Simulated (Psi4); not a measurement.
**TPSSh/cc-pVTZ run of ClF (chlorine monofluoride)**

Aim: the vertical singlet–triplet gap of ClF (chlorine monofluoride) at TPSSh/cc-pVTZ, from 2 runs. 

Program for the calculation: Psi4 1.11.

3 further runs of the same task are left out: 1 that didn't finish, 2 set aside as unsound or not needed.

**Experimental background.**

NIST CCCBDB quotes, for the gas: dipole moment 0.88 D.

The results are compared with them further down.

## Step 1: The system as given

ClF: 2 atoms, total charge 0, spin state singlet. As SMILES, `FCl`. The coordinates come from a PBE0-D4/def2-TZVP relaxation.

Bond lengths: F1–Cl2 1.620 Å.

## Step 2: The energy at TPSSh/cc-pVTZ

Contents of job.json:

```json
{
  "schema_name": "qcschema_input",
  "schema_version": 1,
  "molecule": {
    "schema_name": "qcschema_molecule",
    "schema_version": 2,
    "symbols": ["F", "Cl"],
    "geometry": [0.0, 0.0, 0.05912953, 0.0, 0.0, 3.11986224],
    "molecular_charge": 0,
    "molecular_multiplicity": 1,
    "fix_symmetry": "c1"
  },
  "driver": "energy",
  "model": {
    "method": "tpssh",
    "basis": "cc-pVTZ"
  },
  "keywords": {
    "reference": "rks",
    "puream": true,
    "e_convergence": 1e-09,
    "d_convergence": 1e-08,
    "scf_type": "pk",
    "dft_radial_points": 99,
    "dft_spherical_points": 590,
    "scf_properties": ["LOWDIN_CHARGES", "MAYER_INDICES", "MULLIKEN_CHARGES"]
  }
}
```

The run is started by

```
$ psi4 --qcschema job.json -n 1 --memory 2200MB
```

stdout, shortened:

```text
[...]
  Running in c1 symmetry.
[...]
  Nuclear repulsion =   49.988030480453162
[...]
  Multiplicity = 1
[...]
  Nalpha       = 13
  Nbeta        = 13
[...]
    Number of basis functions: 64
[...]
   @RKS iter   1:  -560.00628046688814   -1.03360e-01   4.45146e-03 ADIIS/DIIS
[...]
   @RKS iter   9:  -560.02760656685837   -2.84217e-12   3.13164e-09 DIIS
[...]
    Orbital Energies [Eh]
    ---------------------
    Doubly Occupied:
       1A   -101.486059     2A    -24.652654     3A     -9.459728
       4A     -7.215961     5A     -7.196301     6A     -7.196301
       7A     -1.220682     8A     -0.811485     9A     -0.521131
      10A     -0.464868    11A     -0.464868    12A     -0.311841
      13A     -0.311841
[...]
  @RKS Final Energy:  -560.02760656685837
   => Energetics <=
    Nuclear Repulsion Energy =             49.9880304804531619
    One-Electron Energy =                -873.6254997612525131
    Two-Electron Energy =                 298.5256330675945264
    DFT Exchange-Correlation Energy =     -34.9157703536536133
    Empirical Dispersion Energy =           0.0000000000000000
    VV10 Nonlocal Energy =                  0.0000000000000000
    Total Energy =                       -560.0276065668583669
[...]
 Multipole Moments:
 ------------------------------------------------------------------------------------
     Multipole            Electronic (a.u.)      Nuclear  (a.u.)        Total (a.u.)
 ------------------------------------------------------------------------------------
 L = 1.  Multiply by 2.5417464519 to convert [e a0] to [Debye]
 Dipole X            :          0.0000000            0.0000000            0.0000000
 Dipole Y            :          0.0000000            0.0000000            0.0000000
 Dipole Z            :         -0.1423306            0.4680760            0.3257454
 Magnitude           :                                                    0.3257454
[...]
  Mulliken Charges: (a.u.)
   Center  Symbol    Alpha    Beta     Spin     Total
       1     F     4.59559  4.59559  0.00000 -0.19118
       2    CL     8.40441  8.40441  0.00000  0.19118
   Total alpha = 13.00000, Total beta = 13.00000, Total charge =  0.00000
  Lowdin Charges: (a.u.)
   Center  Symbol    Alpha    Beta     Spin     Total
       1     F     4.56118  4.56118  0.00000 -0.12237
       2    CL     8.43882  8.43882  0.00000  0.12237
  Total alpha = 13.00000, Total beta = 13.00000, Total charge =  0.00000
[...]
```

The result, in JSON:

```text
{
 "driver": "energy",
 "model": {
  "method": "tpssh",
  "basis": "cc-pVTZ"
 },
 "success": true,
 "return_result": -560.0276065668584,
 "properties": {
  "calcinfo_nbasis": 64,
  "calcinfo_nmo": 64,
  "calcinfo_nalpha": 13,
  "calcinfo_nbeta": 13,
  "calcinfo_natom": 2,
  "nuclear_repulsion_energy": 49.98803048045316,
  "return_energy": -560.0276065668584,
  "scf_one_electron_energy": -873.6254997612525,
  "scf_two_electron_energy": 298.5256330675945,
  "scf_xc_energy": -34.91577035365361,
  "scf_dipole_moment": [4.0944059900711964e-15, 1.4737509198932146e-16, 0.32574539278854786],
  "scf_total_energy": -560.0276065668584,
  "scf_iterations": 9
 }
}
```

It took 15 s on 1 thread of Intel Xeon at 2.50GHz (Skylake/Cascade Lake), shared host; peak memory 0.91 GiB.

## Step 3: The triplet: energy and forces at UTPSSh/cc-pVTZ

Contents of input.in:

```
memory 2200 mb

molecule {
  0 3
  F      0.000000     0.000000     0.031290
  Cl     0.000000     0.000000     1.650960
  symmetry c1
}

set basis cc-pVTZ
set reference uks
set puream true
set e_convergence 1e-09
set d_convergence 1e-08
set scf_type pk
set dft_radial_points 99
set dft_spherical_points 590
set maxiter 100

e_tot, wfn = gradient('tpssh', return_wfn=True)
oeprop(wfn, 'QUADRUPOLE', 'DIPOLE', 'LOWDIN_CHARGES', title='TPSSH')
```

The run is started by

```
$ psi4 input.in input.out -n 1
```

input.out, shortened:

```text
[...]
  Running in c1 symmetry.
[...]
  Nuclear repulsion =   49.988030421326577
[...]
  Multiplicity = 3
[...]
  Nalpha       = 14
  Nbeta        = 12
[...]
    Number of basis functions: 64
[...]
   @UKS iter   1:  -559.87274025551073    3.01803e-02   5.63294e-03 ADIIS/DIIS
[...]
   @UKS iter  12:  -559.91186034036241   -7.95808e-13   7.54154e-10 DIIS
[...]
   @S^2 Observed:                2.005229311E+00
[...]
  @UKS Final Energy:  -559.91186034036241
   => Energetics <=
    Nuclear Repulsion Energy =             49.9880304213265774
    One-Electron Energy =                -873.5824774486062552
    Two-Electron Energy =                 298.6246942665960091
    DFT Exchange-Correlation Energy =     -34.9421075796787832
    Empirical Dispersion Energy =           0.0000000000000000
    VV10 Nonlocal Energy =                  0.0000000000000000
    Total Energy =                       -559.9118603403624093
[...]
  -Total Gradient:
     Atom            X                  Y                   Z
    ------   -----------------  -----------------  -----------------
       1        0.000000000000     0.000000000000     0.161537134207
       2       -0.000000000001    -0.000000000000    -0.161532649749
[...]
 Multipole Moments:
 ------------------------------------------------------------------------------------
     Multipole            Electronic (a.u.)      Nuclear  (a.u.)        Total (a.u.)
 ------------------------------------------------------------------------------------
 L = 1.  Multiply by 2.5417464519 to convert [e a0] to [Debye]
 Dipole X            :         -0.0000000            0.0000000           -0.0000000
 Dipole Y            :         -0.0000000            0.0000000           -0.0000000
 Dipole Z            :         -0.1804647            0.4680760            0.2876113
 Magnitude           :                                                    0.2876113
 L = 2.  Multiply by 1.3450342976 to convert [e a0^2] to [Debye ang]
 Quadrupole XX       :        -12.9083047            0.0000000          -12.9083047
 Quadrupole XY       :          0.2947691            0.0000000            0.2947691
[...]
```

It took 38 s on 1 thread of Intel Xeon at 2.50GHz (Skylake/Cascade Lake), shared host; peak memory 0.91 GiB.

## Step 4: Outcome

Level: TPSSh/cc-pVTZ.

| quantity | value |
| --- | --- |
| singlet: total energy | -560.02761 Eh |
| singlet: dipole moment | 0.83 D |
| singlet: HOMO energy | -8.49 eV |
| singlet: LUMO energy | -3.47 eV |
| singlet: HOMO–LUMO gap | 5.02 eV |
| triplet: total energy | -559.91186 Eh |
| triplet: dipole moment | 0.73 D |
| triplet: HOMO energy (highest over α and β) | -5.29 eV |
| triplet: ⟨S²⟩ | 2.005 |
| triplet: largest force on an atom | 8.307 eV/Å |
| vertical energy of the triplet above the singlet | 3.150 eV |

At this shape the triplet lies 3.15 eV (304 kJ/mol) above the singlet. At TPSSh/cc-pVTZ: The measured dipole moment is 0.88 D (NIST CCCBDB); the computed value is 0.05 D (6 %) too low.
